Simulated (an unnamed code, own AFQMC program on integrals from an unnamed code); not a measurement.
# PN (singlet): AFQMC on the coupled-cluster ladder at distance N1–P2 = 2.030 Å, 6-31G

How near does AFQMC come to the top of the ladder for PN (singlet)?

Computed with the unnamed code, Gaussian basis, and an in-house AFQMC program on its integrals; all values are calculated. Level: 6-31G, frozen cores.

Plan: Full CI; PBE (unrestricted); r2SCAN (unrestricted); PBE0 (unrestricted); B3LYP (unrestricted); wB97M-V (unrestricted); CCSD(T) on RHF; B2PLYP (unrestricted); Full CI; CCSDT(Q) on RHF; CCSDTQ on RHF; Phaseless AFQMC, CISD trial on RHF; Phaseless AFQMC, CISD trial on RHF; UHF; CCSD(T) on UHF; Full CI; Full CI (triplet); CCSDT(Q) on UHF; CCSDTQ on UHF; Phaseless AFQMC, CISD trial on UHF.

10 further runs of the same task are left out: 1 for a known fault of the program, 9 that didn't finish.

**1. The system**

The geometry derives from a PBE0/def2-TZVP stationary point (not a proven minimum). One bond is set to the value named and the two fragments are kept rigid.

2 atoms, charge 0, spin multiplicity 1.

Atoms are counted from 1 here; the program's logs count them from 0.

No contacts short enough for the rule that draws bonds.

Coordinates:

```xyz
2

N     0.0000    0.0000    0.0000
P     0.0000    0.0000    2.0300
```

**2. Full CI**

File in.yaml:

```yaml
crystal:
  periodic: [false, false, false]
  atoms:
    - {symbol: N, position_ang: [0.000000, 0.000000, 0.000000]}
    - {symbol: P, position_ang: [0.000000, 0.000000, 2.030000]}
basis:
  gaussian: {orbitals: 6-31G}
correlation: {method: fci, electrons: outside_noble_gas}
```

On the command line:

```
$ dft run in.yaml --threads 1 --pin off --events-out ev --progress --plain --max-ram 16896MiB --backend cuda --devices 0, --max-vram 18GiB
```

What it wrote, cut to the lines that bear on the results:

```text
Functional definition: HF
  name "HF"
  cite "Fock, Z. Phys. 61, 126 (1930) doi:10.1007/BF01340294"
  parent pbe
[...]
454 factors; integrals over basis functions are off by at most 4.0e-8 eV
[...]
mean field -10745.88248948 eV, -394.9038976676 hartree, gradient 7.7e-6 eV, S^2 0.000000; 8 other end points of the search recorded, 0 dependent functions left out; unrestricted orbitals would lower it
determinant -10745.88248948 eV, -394.9038976676 hartree, with singles and doubles -10753.04537025 eV, -395.1671286809 hartree
determinant -10745.16957224 eV, -394.8776984425 hartree, with singles and doubles -10753.04394453 eV, -395.1670762867 hartree
determinant -10745.88248948 eV, -394.9038976676 hartree, with singles and doubles -10753.34396800 eV, -395.1781019457 hartree
determinant -10745.16957224 eV, -394.8776984425 hartree, with singles and doubles -10753.19441329 eV, -395.1726059116 hartree
unrestricted determinant -10748.19273735 eV, -394.9887977109 hartree, S^2 1.7220
6 core orbitals not correlated: weight in the atoms' cores, before any rotation towards them, 1.000 or more for the frozen orbitals, at most 0.000 for the correlated occupied ones
reference -10745.88248948 eV, -394.9038976676 hartree; 5, 5 occupied and 11, 11 virtual orbitals, 454 factors
state -10753.89451733 eV, -395.1983342602 hartree
Total energy: -10753.89451733 eV, -395.1983342602 hartree
```

It took 22 s on 1 × NVIDIA H100 80GB HBM3 with 1 thread of AMD EPYC 7R13 (Zen 3), shared host; peak host memory 1.5 GiB.

From the report: 4,777,056 determinants, symmetry A1.

**3. PBE (unrestricted)**

Edit in.yaml of step 2 so:

```diff
@@ -7,2 +7,4 @@
   gaussian: {orbitals: 6-31G}
-correlation: {method: fci, electrons: outside_noble_gas}
+magnetization: {spin_polarized: true, initial_magnetization: 0}
+hamiltonian: {xc: {name: PBE}}
+output: {orbitals: {seedname: orbitals}}
```

On the command line:

```
$ dft run in.yaml --threads 1 --pin off --events-out ev --progress --plain --max-ram 5632MiB --backend cpu
```

What it wrote, cut to the lines that bear on the results:

```text
Functional definition: PBE
  name "PBE"
  cite "Perdew, Burke & Ernzerhof, Phys. Rev. Lett. 77, 3865 (1996) doi:10.1103/PhysRevLett.77.3865"
  parent pbe
[...]
272 factors; integrals over basis functions are off by at most 1.6e-4 eV
[...]
mean field -10767.36067607 eV, -395.6932064662 hartree, gradient 2.4e-5 eV, S^2 0.848911; 4 other end points of the search recorded, 0 dependent functions left out
reference -10767.36069567 eV, -395.6932071867 hartree; 11, 11 occupied and 11, 11 virtual orbitals, 272 factors
Total energy: -10767.36069567 eV, -395.6932071867 hartree
```

It took 0.57 s on 1 thread of AMD EPYC 7R13 (Zen 3), shared host; peak memory 1.5 GiB.

From the report: ⟨S²⟩ of the determinant 0.849 (pure singlet: 0.00). The determinant is far from a pure spin state, so its energy mixes those of several spin states (harmless only where they are near-degenerate, as at dissociation).

**4. r2SCAN (unrestricted)**

Edit in.yaml of step 3 so:

```diff
@@ -8,3 +8,2 @@
 magnetization: {spin_polarized: true, initial_magnetization: 0}
-hamiltonian: {xc: {name: PBE}}
-output: {orbitals: {seedname: orbitals}}
+hamiltonian: {xc: {name: r2SCAN}}
```

The command is unchanged.

What it wrote, cut to the lines that bear on the results:

```text
Functional definition: r2SCAN
  name "r2SCAN"
  cite "Furness, Kaplan, Ning, Perdew & Sun, J. Phys. Chem. Lett. 11, 8208 (2020) doi:10.1021/acs.jpclett.0c02405"
  cite "Furness, Kaplan, Ning, Perdew & Sun, J. Phys. Chem. Lett. 11, 9248 (2020) doi:10.1021/acs.jpclett.0c03077"
  parent r2scan
[...]
272 factors; integrals over basis functions are off by at most 1.6e-4 eV
[...]
mean field -10771.72397789 eV, -395.8535548506 hartree, gradient 8.1e-6 eV, S^2 1.339547; 4 other end points of the search recorded, 0 dependent functions left out
reference -10771.72398485 eV, -395.8535551063 hartree; 11, 11 occupied and 11, 11 virtual orbitals, 272 factors
Total energy: -10771.72398485 eV, -395.8535551063 hartree
```

Wall time 2.3 s (1 thread of AMD EPYC 7R13 (Zen 3), shared host); peak memory 1.5 GiB.

From the report: ⟨S²⟩ of the determinant 1.340 (pure singlet: 0.00). The determinant is far from a pure spin state, so its energy mixes those of several spin states (harmless only where they are near-degenerate, as at dissociation).

**5. PBE0 (unrestricted)**

Edit in.yaml of step 4 so:

```diff
@@ -8,2 +8,3 @@
 magnetization: {spin_polarized: true, initial_magnetization: 0}
-hamiltonian: {xc: {name: r2SCAN}}
+hamiltonian: {xc: {name: PBE0}}
+output: {orbitals: {seedname: orbitals}}
```

Launched as before.

What it wrote, cut to the lines that bear on the results:

```text
Functional definition: PBE0
  name "PBE0"
  cite "Adamo & Barone, J. Chem. Phys. 110, 6158 (1999) doi:10.1063/1.478522"
  cite "Perdew, Burke & Ernzerhof, Phys. Rev. Lett. 77, 3865 (1996) doi:10.1103/PhysRevLett.77.3865"
  parent pbe
[...]
272 factors; integrals over basis functions are off by at most 1.6e-4 eV
[...]
mean field -10767.79725536 eV, -395.7092504593 hartree, gradient 9.7e-6 eV, S^2 1.472456; 4 other end points of the search recorded, 0 dependent functions left out
reference -10767.79727083 eV, -395.7092510280 hartree; 11, 11 occupied and 11, 11 virtual orbitals, 272 factors
Total energy: -10767.79727083 eV, -395.7092510280 hartree
```

It took 1.1 s on 1 thread of AMD EPYC 7R13 (Zen 3), shared host; peak memory 1.5 GiB.

From the report: ⟨S²⟩ of the determinant 1.472 (pure singlet: 0.00). The determinant is far from a pure spin state, so its energy mixes those of several spin states (harmless only where they are near-degenerate, as at dissociation).

**6. B3LYP (unrestricted)**

Edit in.yaml of step 5 so:

```diff
@@ -8,3 +8,2 @@
 magnetization: {spin_polarized: true, initial_magnetization: 0}
-hamiltonian: {xc: {name: PBE0}}
-output: {orbitals: {seedname: orbitals}}
+hamiltonian: {xc: {name: B3LYP}}
```

The command is unchanged.

What it wrote, cut to the lines that bear on the results:

```text
Functional definition: B3LYP
  name "B3LYP"
  cite "Stephens, Devlin, Chabalowski & Frisch, J. Phys. Chem. 98, 11623 (1994) doi:10.1021/j100096a001"
  cite "Becke, Phys. Rev. A 38, 3098 (1988) doi:10.1103/PhysRevA.38.3098"
  cite "Lee, Yang & Parr, Phys. Rev. B 37, 785 (1988) doi:10.1103/PhysRevB.37.785"
  cite "Vosko, Wilk & Nusair, Can. J. Phys. 58, 1200 (1980) doi:10.1139/p80-159"
[...]
272 factors; integrals over basis functions are off by at most 1.6e-4 eV
[...]
mean field -10773.58226072 eV, -395.9218454852 hartree, gradient 2.2e-5 eV, S^2 1.307213; 4 other end points of the search recorded, 0 dependent functions left out
reference -10773.58241022 eV, -395.9218509792 hartree; 11, 11 occupied and 11, 11 virtual orbitals, 272 factors
Total energy: -10773.58241022 eV, -395.9218509792 hartree
```

Run time: 1.4 s. Hardware: 1 thread of AMD EPYC 7R13 (Zen 3), shared host; peak memory 1.5 GiB.

From the report: ⟨S²⟩ of the determinant 1.307 (pure singlet: 0.00). The determinant is far from a pure spin state, so its energy mixes those of several spin states (harmless only where they are near-degenerate, as at dissociation).

**7. wB97M-V (unrestricted)**

Edit in.yaml of step 6 so:

```diff
@@ -8,2 +8,3 @@
 magnetization: {spin_polarized: true, initial_magnetization: 0}
-hamiltonian: {xc: {name: B3LYP}}
+hamiltonian: {xc: {name: wB97M-V}}
+output: {orbitals: {seedname: orbitals}}
```

The command is unchanged.

What it wrote, cut to the lines that bear on the results:

```text
Functional definition: wB97M-V
  name "wB97M-V"
  cite "Mardirossian & Head-Gordon, J. Chem. Phys. 144, 214110 (2016) doi:10.1063/1.4952647"
  cite "Becke, J. Chem. Phys. 107, 8554 (1997) doi:10.1063/1.475007"
  cite "Vydrov & Van Voorhis, J. Chem. Phys. 133, 244103 (2010) doi:10.1063/1.3521275"
  # Of w^i u^j: cxij and so on, Table III.
[...]
  gx(w, u) = 1 - cx + cx01*u + cx10*w
[...]
272 factors; integrals over basis functions are off by at most 1.6e-4 eV
93 factors; integrals over basis functions are off by at most 3.5e-6 eV
[...]
mean field -10771.92302088 eV, -395.8608695455 hartree, gradient 1.5e-5 eV, S^2 1.475087; 3 other end points of the search recorded, 0 dependent functions left out
reference -10771.92304375 eV, -395.8608703862 hartree; 11, 11 occupied and 11, 11 virtual orbitals, 272 factors
Total energy: -10771.92304375 eV, -395.8608703862 hartree
```

Wall time 4.9 s (1 thread of AMD EPYC 7R13 (Zen 3), shared host); peak memory 1.5 GiB.

From the report: ⟨S²⟩ of the determinant 1.475 (pure singlet: 0.00). The determinant is far from a pure spin state, so its energy mixes those of several spin states (harmless only where they are near-degenerate, as at dissociation).

**8. CCSD(T) on RHF**

File in.yaml:

```yaml
crystal:
  periodic: [false, false, false]
  atoms:
    - {symbol: N, position_ang: [0.000000, 0.000000, 0.000000]}
    - {symbol: P, position_ang: [0.000000, 0.000000, 2.030000]}
basis:
  gaussian: {orbitals: 6-31G}
magnetization: {spin_polarized: false}
correlation: {method: ccsd_t, electrons: outside_noble_gas, hamiltonian_folder: ham}
```

On the command line:

```
$ dft run in.yaml --threads 1 --pin off --events-out ev --progress --plain --max-ram 16896MiB --backend cuda --devices 0, --max-vram 18GiB
```

What it wrote, cut to the lines that bear on the results:

```text
Functional definition: HF
  name "HF"
  cite "Fock, Z. Phys. 61, 126 (1930) doi:10.1007/BF01340294"
  parent pbe
[...]
272 factors; integrals over basis functions are off by at most 1.6e-4 eV
[...]
mean field -10745.88231557 eV, -394.9038912765 hartree, gradient 7.5e-6 eV, S^2 0.000000; 10 other end points of the search recorded, 0 dependent functions left out; unrestricted orbitals would lower it
[...]
second order -10.31461025 eV of doubles, -0.00000000 eV of singles
cycle   1  -6.47078674 eV  change     2.0e0 eV  update   2.0e-1
[...]
cycle  17  -8.02499906 eV  change    4.0e-6 eV  update   7.6e-7
perturbative correction -0.64167804 eV, -0.0235812331 hartree
WARN: the results are in doubt because among natural orbitals full CI differs from the method by -0.227 eV
Total energy: -10753.83601972 eV, -395.1961845127 hartree
In doubt: among natural orbitals full CI differs from the method by -0.227 eV
```

Wall time 11 s (1 × NVIDIA H100 80GB HBM3 with 1 thread of AMD EPYC 7R13 (Zen 3), shared host); peak host memory 1.5 GiB.

From the report: correlation -8.6667 eV; T1 0.035; largest double amplitude 0.31. The program marks this result as in doubt; its last lines say why.

This run also writes the integrals to the folder ham.

**9. B2PLYP (unrestricted)**

File in.yaml:

```yaml
crystal:
  periodic: [false, false, false]
  atoms:
    - {symbol: N, position_ang: [0.000000, 0.000000, 0.000000]}
    - {symbol: P, position_ang: [0.000000, 0.000000, 2.030000]}
basis:
  gaussian: {orbitals: 6-31G}
magnetization: {spin_polarized: true, initial_magnetization: 0}
hamiltonian: {xc: {name: B2PLYP}}
correlation: {electrons: outside_noble_gas}
```

On the command line:

```
$ dft run in.yaml --threads 1 --pin off --events-out ev --progress --plain --max-ram 5632MiB --backend cpu
```

What it wrote, cut to the lines that bear on the results:

```text
Functional definition: B2PLYP
  name "B2PLYP"
  cite "Grimme, J. Chem. Phys. 124, 034108 (2006) doi:10.1063/1.2148954"
  cite "Becke, Phys. Rev. A 38, 3098 (1988) doi:10.1103/PhysRevA.38.3098"
  cite "Lee, Yang & Parr, Phys. Rev. B 37, 785 (1988) doi:10.1103/PhysRevB.37.785"
[...]
272 factors; integrals over basis functions are off by at most 1.6e-4 eV
[...]
mean field -10766.30495710 eV, -395.6544095098 hartree, gradient 1.6e-6 eV, S^2 1.762642; 7 other end points of the search recorded, 0 dependent functions left out
6 core orbitals not correlated: weight in the atoms' cores, before any rotation towards them, 1.000 or more for the frozen orbitals, at most 0.000 for the correlated occupied ones
reference -10766.30505374 eV, -395.6544130611 hartree; 5, 5 occupied and 11, 11 virtual orbitals, 272 factors
second order -3.56166815 eV of doubles, -0.00000000 eV of singles
Total energy: -10767.26670414 eV, -395.6897530615 hartree
```

Run time: 1.7 s. Hardware: 1 thread of AMD EPYC 7R13 (Zen 3), shared host; peak memory 1.5 GiB.

From the report: ⟨S²⟩ of the determinant 1.763 (pure singlet: 0.00). The determinant is far from a pure spin state, so its energy mixes those of several spin states (harmless only where they are near-degenerate, as at dissociation).

**10. Full CI**

File in.yaml:

```yaml
hamiltonian:
  integrals:
    folder: ../ham
correlation: {method: fci}
```

On the command line:

```
$ dft run in.yaml --threads 1 --pin off --events-out ev --progress --plain --max-ram 16896MiB --backend cuda --devices 0, --max-vram 18GiB
```

What it wrote:

```text
Functional definition: HF
  name "HF"
  cite "Fock, Z. Phys. 61, 126 (1930) doi:10.1007/BF01340294"
  parent pbe
  exchange = exact_x
  correlation = 0
reference -10745.16934261 eV, -394.8776900036 hartree; 5, 5 occupied and 11, 11 virtual orbitals, 272 factors
state -10753.89537855 eV, -395.1983659095 hartree
Total energy: -10753.89537855 eV, -395.1983659095 hartree
```

Run time: 11 s. Hardware: 1 × NVIDIA H100 80GB HBM3 with 1 thread of AMD EPYC 7R13 (Zen 3), shared host; peak host memory 1.5 GiB.

From the report: 4,777,056 determinants.

**11. CCSDT(Q) on RHF**

File in.yaml:

```yaml
crystal:
  periodic: [false, false, false]
  atoms:
    - {symbol: N, position_ang: [0.000000, 0.000000, 0.000000]}
    - {symbol: P, position_ang: [0.000000, 0.000000, 2.030000]}
basis:
  gaussian: {orbitals: 6-31G}
magnetization: {spin_polarized: false}
correlation: {method: ccsdt_q, electrons: outside_noble_gas}
```

The command is unchanged.

What it wrote, cut to the lines that bear on the results:

```text
Functional definition: HF
  name "HF"
  cite "Fock, Z. Phys. 61, 126 (1930) doi:10.1007/BF01340294"
  parent pbe
[...]
454 factors; integrals over basis functions are off by at most 4.0e-8 eV
[...]
mean field -10745.88248948 eV, -394.9038976676 hartree, gradient 7.7e-6 eV, S^2 0.000000; 9 other end points of the search recorded, 0 dependent functions left out; unrestricted orbitals would lower it
[...]
second order -10.31460019 eV of doubles, -0.00000000 eV of singles
cycle   1  -6.47071334 eV  change     2.0e0 eV  update   2.2e-1
[...]
cycle  25  -8.54541294 eV  change    6.0e-7 eV  update   1.3e-7
perturbative correction -0.30224459 eV, -0.0111072839 hartree
WARN: the results are in doubt because among natural orbitals full CI differs from the method by +0.141 eV
Total energy: -10754.01722978 eV, -395.2028438597 hartree
In doubt: among natural orbitals full CI differs from the method by +0.141 eV
```

Wall time 12 s (1 × NVIDIA H100 80GB HBM3 with 1 thread of AMD EPYC 7R13 (Zen 3), shared host); peak host memory 1.5 GiB.

From the report: correlation -8.8477 eV; T1 0.031; largest double amplitude 0.34. The program marks this result as in doubt; its last lines say why.

**12. CCSDTQ on RHF**

Edit in.yaml of step 11 so:

```diff
@@ -8,2 +8,2 @@
 magnetization: {spin_polarized: false}
-correlation: {method: ccsdt_q, electrons: outside_noble_gas}
+correlation: {method: ccsdtq, electrons: outside_noble_gas}
```

The command is unchanged.

What it wrote, cut to the lines that bear on the results:

```text
Functional definition: HF
  name "HF"
  cite "Fock, Z. Phys. 61, 126 (1930) doi:10.1007/BF01340294"
  parent pbe
[...]
454 factors; integrals over basis functions are off by at most 4.0e-8 eV
[...]
mean field -10745.88248948 eV, -394.9038976676 hartree, gradient 7.7e-6 eV, S^2 0.000000; 9 other end points of the search recorded, 0 dependent functions left out; unrestricted orbitals would lower it
[...]
reference -10745.16957224 eV, -394.8776984425 hartree; 5, 5 occupied and 11, 11 virtual orbitals, 454 factors
second order -10.31460019 eV of doubles, -0.00000000 eV of singles
cycle   1  -6.47071050 eV  change     2.0e0 eV  update   2.3e-1
[...]
cycle  27  -8.67697793 eV  change    1.4e-8 eV  update   8.6e-7
WARN: these amplitudes may be one of several solutions (largest doubles amplitude 0.34, level shift 2.97 eV)
Total energy: -10753.84655017 eV, -395.1965714999 hartree
```

Run time: 19 s. Hardware: 1 × NVIDIA H100 80GB HBM3 with 1 thread of AMD EPYC 7R13 (Zen 3), shared host; peak host memory 1.5 GiB.

From the report: correlation -8.6770 eV; T1 0.031; largest double amplitude 0.34. The report flags that the cluster equations may have other roots.

**13. Phaseless AFQMC, CISD trial on RHF**

It reads the integrals that the CCSD(T) run on this determinant wrote.

On the command line:

```
$ afqmc ham --method phaseless --trial cisd --walkers 4000 --populations 20 --least-time 60 --time-step 0.005 --steps-per-block 50 --equilibration-blocks 40 --max-blocks 4000 --target-error 0.00038 --factor-cut 1e-05 --seed 3024 --release-times 0.24,0.51,0.99,1.62,2.4 --release-step 0.03 --release-every 3 --taylor-order 6
```

What it wrote:

```text
orbitals 16  electrons 5 5  factors 87 of 272
reference energy -394.87769000 Eh
CCSD correlation -0.29491403 Eh in 15 cycles, weight of the determinant in the CISD state 0.7066
energy of the start -395.172624 Eh
 block  time / (1/Eh)  mean weight  energy / Eh
     1     0.250  0.9998  -395.164424
     2     0.500  0.9998  -395.166288
     3     0.750  1.0001  -395.170929
     4     1.000  1.0000  -395.174177
     5     1.250  1.0002  -395.179170
     6     1.500  1.0000  -395.186354
     7     1.750  1.0001  -395.187883
     8     2.000  1.0000  -395.186766
     9     2.250  0.9999  -395.185800
    10     2.500  0.9997  -395.189553
    13     3.250  0.9998  -395.187152
    19     4.750  0.9999  -395.197593
    25     6.250  0.9998  -395.181916
    31     7.750  0.9999  -395.189802
    37     9.250  0.9997  -395.189682
    43    10.750  0.9999  -395.189770
    49    12.250  1.0000  -395.188843
    55    13.750  1.0000  -395.185842
    61    15.250  1.0002  -395.188350
    67    16.750  0.9999  -395.198320
    73    18.250  1.0002  -395.185803
    79    19.750  1.0003  -395.189174
    85    21.250  1.0001  -395.181100
    91    22.750  1.0001  -395.187098
    97    24.250  1.0001  -395.185019
   103    25.750  0.9997  -395.184955
   109    27.250  1.0002  -395.192268
   115    28.750  1.0000  -395.188129
   121    30.250  1.0003  -395.184634
   127    31.750  0.9999  -395.188017
   133    33.250  1.0002  -395.191527
   139    34.750  1.0000  -395.187697
   145    36.250  0.9999  -395.185765
   151    37.750  1.0001  -395.181221
   157    39.250  1.0002  -395.191816
   163    40.750  1.0002  -395.180235
   169    42.250  0.9997  -395.183429
   175    43.750  1.0004  -395.193895
   181    45.250  0.9997  -395.186982
   187    46.750  1.0000  -395.189269
   193    48.250  0.9997  -395.184630
   199    49.750  1.0004  -395.192384
   205    51.250  1.0000  -395.185113
   211    52.750  1.0003  -395.186343
   217    54.250  1.0001  -395.187401
   223    55.750  1.0001  -395.181115
   229    57.250  1.0000  -395.188186
   235    58.750  1.0001  -395.186935
   241    60.250  1.0000  -395.184811
   247    61.750  1.0000  -395.188618
   253    63.250  1.0001  -395.195488
   259    64.750  0.9998  -395.194071
   265    66.250  0.9997  -395.193425
error from the spread of 20 populations
released: time / (1/Eh)  energy / Eh  error  mean overlap
  0.24  -395.189921  0.000334  1.0004
  0.51  -395.191308  0.000295  1.0009
  0.99  -395.192962  0.000204  1.0020
  1.62  -395.194931  0.000194  1.0066
  2.40  -395.195610  0.000354  1.0129
energy -395.187699 +/- 0.000380 Eh
```

Energy -10753.6051 ± 0.0103 eV. Caveats: constraint bias not in the error; large difference.

(Continued in part 2 of 2.)
